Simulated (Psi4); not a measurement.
# O3 (SMILES O=[O+][O-]): PBE/def2-TZVPP

Aim: the vertical singlet–triplet gap of O3 at PBE/def2-TZVPP, from 2 runs. 

The calculation is run with Psi4 1.11.

12 further runs of the same task are left out: 12 that didn't finish.

**What was measured.**

NIST CCCBDB quotes, for the gas: dipole moment 0.53 D.

The runs below are set against these values where they give the same quantity.

## (1) The structure to begin with

O3 has 3 atoms, charge 0, and is taken as a singlet. SMILES: `O=[O+][O-]`. The coordinates come from a PBE0-D4/def2-TZVP relaxation.

Bond lengths: O1–O2 1.238 Å, O2–O3 1.238 Å. Angles: O1–O2–O3 118.4°.

## (2) Energy and gradient at PBE/def2-TZVPP

job.json reads:

```json
{
  "schema_name": "qcschema_input",
  "schema_version": 1,
  "molecule": {
    "schema_name": "qcschema_molecule",
    "schema_version": 2,
    "symbols": ["O", "O", "O"],
    "geometry": [1.60381056, -1.01270423, 0.77384285, -0.43255831, -0.60017702, -0.30122234, -1.17125225, 1.61288125, -0.4726205],
    "molecular_charge": 0,
    "molecular_multiplicity": 1,
    "fix_symmetry": "c1",
    "fix_com": true,
    "fix_orientation": true
  },
  "driver": "gradient",
  "model": {
    "method": "pbe",
    "basis": "def2-TZVPP"
  },
  "keywords": {
    "puream": true,
    "e_convergence": 1e-09,
    "d_convergence": 1e-08,
    "scf_type": "pk",
    "dft_radial_points": 99,
    "dft_spherical_points": 590,
    "scf_properties": ["QUADRUPOLE", "LOWDIN_CHARGES", "MULLIKEN_CHARGES"]
  }
}
```

Launch:

```sh
$ psi4 --qcschema job.json -n 1 --memory 1600MB
```

stdout:

```text
[...]
  Running in c1 symmetry.
[...]
  Nuclear repulsion =   70.641648351295615
[...]
  Multiplicity = 1
[...]
  Nalpha       = 12
  Nbeta        = 12
[...]
    Number of basis functions: 93
[...]
   @RKS iter   1:  -225.18282970706963    1.58460e-02   7.17150e-03 DIIS/ADIIS
[...]
   @RKS iter  10:  -225.32124322650691   -2.44427e-11   7.74758e-09 DIIS
[...]
    Orbital Energies [Eh]
    ---------------------
    Doubly Occupied:
       1A    -19.040402     2A    -18.858288     3A    -18.858284
       4A     -1.293467     5A     -1.030814     6A     -0.698604
       7A     -0.563094     8A     -0.540580     9A     -0.539917
      10A     -0.334812    11A     -0.293470    12A     -0.282395
[...]
  @RKS Final Energy:  -225.32124322650691
   => Energetics <=
    Nuclear Repulsion Energy =             70.6416483512956148
    One-Electron Energy =                -449.1541027792576415
    Two-Electron Energy =                 178.5437567567574320
    DFT Exchange-Correlation Energy =     -25.3525455553022958
    Empirical Dispersion Energy =           0.0000000000000000
    VV10 Nonlocal Energy =                  0.0000000000000000
    Total Energy =                       -225.3212432265069083
[...]
 Multipole Moments:
 ------------------------------------------------------------------------------------
     Multipole            Electronic (a.u.)      Nuclear  (a.u.)        Total (a.u.)
 ------------------------------------------------------------------------------------
 L = 1.  Multiply by 2.5417464519 to convert [e a0] to [Debye]
 Dipole X            :         -0.1388512            0.0000000           -0.1388512
 Dipole Y            :         -0.1926390            0.0000000           -0.1926390
 Dipole Z            :         -0.0966905            0.0000001           -0.0966905
 Magnitude           :                                                    0.2563952
 L = 2.  Multiply by 1.3450342976 to convert [e a0^2] to [Debye ang]
 Quadrupole XX       :        -45.1414693           33.0491747          -12.0922946
 Quadrupole XY       :         26.5338533          -26.0293198            0.5045335
[...]
  Mulliken Charges: (a.u.)
   Center  Symbol    Alpha    Beta     Spin     Total
       1     O     4.07042  4.07042  0.00000 -0.14084
       2     O     3.85916  3.85916  0.00000  0.28168
       3     O     4.07042  4.07042  0.00000 -0.14084
   Total alpha = 12.00000, Total beta = 12.00000, Total charge = -0.00000
  Lowdin Charges: (a.u.)
   Center  Symbol    Alpha    Beta     Spin     Total
       1     O     4.04320  4.04320  0.00000 -0.08640
       2     O     3.91361  3.91361  0.00000  0.17278
       3     O     4.04319  4.04319  0.00000 -0.08639
[...]
  -Total Gradient:
     Atom            X                  Y                   Z
    ------   -----------------  -----------------  -----------------
       1       -0.034463687061     0.009052087304    -0.017975171797
       2        0.020185128603     0.028015515840     0.014057302556
       3        0.014278098633    -0.037068240960     0.003917549051
[...]
```

The result, in JSON:

```text
{
 "driver": "gradient",
 "model": {
  "method": "pbe",
  "basis": "def2-TZVPP"
 },
 "success": true,
 "return_result": [-0.03446368706115138, 0.009052087304292536, -0.017975171797429468, 0.0201851286027806, 0.028015515839978078, 0.014057302555989443, 0.014278098633202896, -0.03706824095973277, 0.003917549051460072],
 "properties": {
  "calcinfo_nbasis": 93,
  "calcinfo_nmo": 93,
  "calcinfo_nalpha": 12,
  "calcinfo_nbeta": 12,
  "calcinfo_natom": 3,
  "nuclear_repulsion_energy": 70.64164835129561,
  "return_energy": -225.3212432265069,
  "return_gradient": [-0.03446368706115138, 0.009052087304292536, -0.017975171797429468, 0.0201851286027806, 0.028015515839978078, 0.014057302555989443, 0.014278098633202896, -0.03706824095973277, 0.003917549051460072],
  "scf_one_electron_energy": -449.15410277925764,
  "scf_two_electron_energy": 178.54375675675743,
  "scf_xc_energy": -25.352545555302296,
  "scf_dipole_moment": [-0.13885116457917496, -0.19263902143965472, -0.09669045732398604],
  "scf_total_energy": -225.3212432265069,
  "scf_total_gradient": [-0.03446368706115138, 0.009052087304292536, -0.017975171797429468, 0.0201851286027806, 0.028015515839978078, 0.014057302555989443, 0.014278098633202896, -0.03706824095973277, 0.003917549051460072],
  "scf_iterations": 10
 }
}
```

It took 17 s on 1 thread of AMD EPYC 7R43 (Zen 3), shared host; peak memory 0.74 GiB.

## (3) The triplet: a single-point energy at UPBE/def2-TZVPP

calc.py reads:

```python
import psi4

psi4.set_memory(1600000000)
psi4.set_num_threads(1)
psi4.core.set_output_file('psi4.out', False)

molecule = psi4.geometry("""
0 3
O
O 1 1.237951
O 2 1.237944 1 118.38229
symmetry c1
no_reorient
no_com
""")

options = {'basis': 'def2-TZVPP', 'reference': 'uks', 'puream': True, 'e_convergence': 1e-09, 'd_convergence': 1e-08, 'scf_type': 'pk', 'dft_radial_points': 99, 'dft_spherical_points': 590, 'maxiter': 100}
psi4.set_options(options)

e_tot, wfn = psi4.energy("pbe", return_wfn=True)
psi4.oeprop(wfn, "QUADRUPOLE", "LOWDIN_CHARGES", "WIBERG_LOWDIN_INDICES")
print(f'pbe energy: {e_tot:.10f} Eh')
```

Launch:

```sh
$ python calc.py
```

psi4.out:

```text
[...]
  Running in c1 symmetry.
[...]
  Nuclear repulsion =   70.641652559742099
[...]
  Multiplicity = 3
[...]
  Nalpha       = 13
  Nbeta        = 11
[...]
    Number of basis functions: 93
[...]
   @UKS iter   1:  -225.17948728342276    1.91887e-02   5.59396e-03 DIIS/ADIIS
[...]
   @UKS iter  13:  -225.26490305438554   -4.83169e-13   9.74257e-09 DIIS
[...]
   @S^2 Observed:                2.004527726E+00
[...]
    Orbital Energies [Eh]
    ---------------------
    Alpha Occupied:
       1A    -19.006192     2A    -18.866736     3A    -18.866733
       4A     -1.294080     5A     -1.043861     6A     -0.718049
       7A     -0.561206     8A     -0.553194     9A     -0.552263
      10A     -0.344655    11A     -0.323515    12A     -0.322082
      13A     -0.220471
    Alpha Virtual:
      14A      0.044155    15A      0.120033    16A      0.250476
      17A      0.316165    18A      0.316794    19A      0.330881
      20A      0.389352    21A      0.390086    22A      0.422224
      23A      0.447157    24A      0.460178    25A      0.506779
[...]
  @UKS Final Energy:  -225.26490305438554
   => Energetics <=
    Nuclear Repulsion Energy =             70.6416525597420986
    One-Electron Energy =                -449.2325044934487437
    Two-Electron Energy =                 178.7253451254577499
    DFT Exchange-Correlation Energy =     -25.3993962461366678
    Empirical Dispersion Energy =           0.0000000000000000
    VV10 Nonlocal Energy =                  0.0000000000000000
    Total Energy =                       -225.2649030543855417
[...]
 Multipole Moments:
 ------------------------------------------------------------------------------------
     Multipole            Electronic (a.u.)      Nuclear  (a.u.)        Total (a.u.)
 ------------------------------------------------------------------------------------
 L = 1.  Multiply by 2.5417464519 to convert [e a0] to [Debye]
 Dipole X            :         -0.1566384            0.0000000           -0.1566384
 Dipole Y            :         -0.0934151            0.0000000           -0.0934151
 Dipole Z            :         -0.0000000            0.0000000           -0.0000000
 Magnitude           :                                                    0.1823786
 L = 2.  Multiply by 1.3450342976 to convert [e a0^2] to [Debye ang]
 Quadrupole XX       :        -34.1325477           22.5923797          -11.5401680
 Quadrupole XY       :         25.8980408          -25.0462658            0.8517750
[...]
```

Standard output:

```text
pbe energy: -225.2649030544 Eh
```

Run time: 15 s. Hardware: 1 thread of AMD EPYC 7R43 (Zen 3), shared host; peak memory 0.74 GiB.

## (4) Results

At PBE/def2-TZVPP:

```
                                        quantity          value
                           singlet: total energy  -225.32124 Eh
                          singlet: dipole moment         0.65 D
                            singlet: HOMO energy       -7.68 eV
                            singlet: LUMO energy       -5.75 eV
                          singlet: HOMO–LUMO gap        1.93 eV
               singlet: largest force on an atom     2.053 eV/Å
                           triplet: total energy  -225.26490 Eh
                          triplet: dipole moment         0.46 D
     triplet: HOMO energy (highest over α and β)       -6.00 eV
                                   triplet: ⟨S²⟩          2.005
vertical energy of the triplet above the singlet       1.533 eV
```

At this shape the triplet lies 1.53 eV (148 kJ/mol) above the singlet. The largest force (singlet) is 2.05 eV/Å: the shape isn't a stationary point for this species at this level. Mulliken charges (singlet) run from -0.14 on O1 to +0.28 on O2; they depend strongly on the basis. At PBE/def2-TZVPP: Experiment gives 0.53 D for the dipole moment (NIST CCCBDB), so the computed value is 0.12 D (23 %) too high.
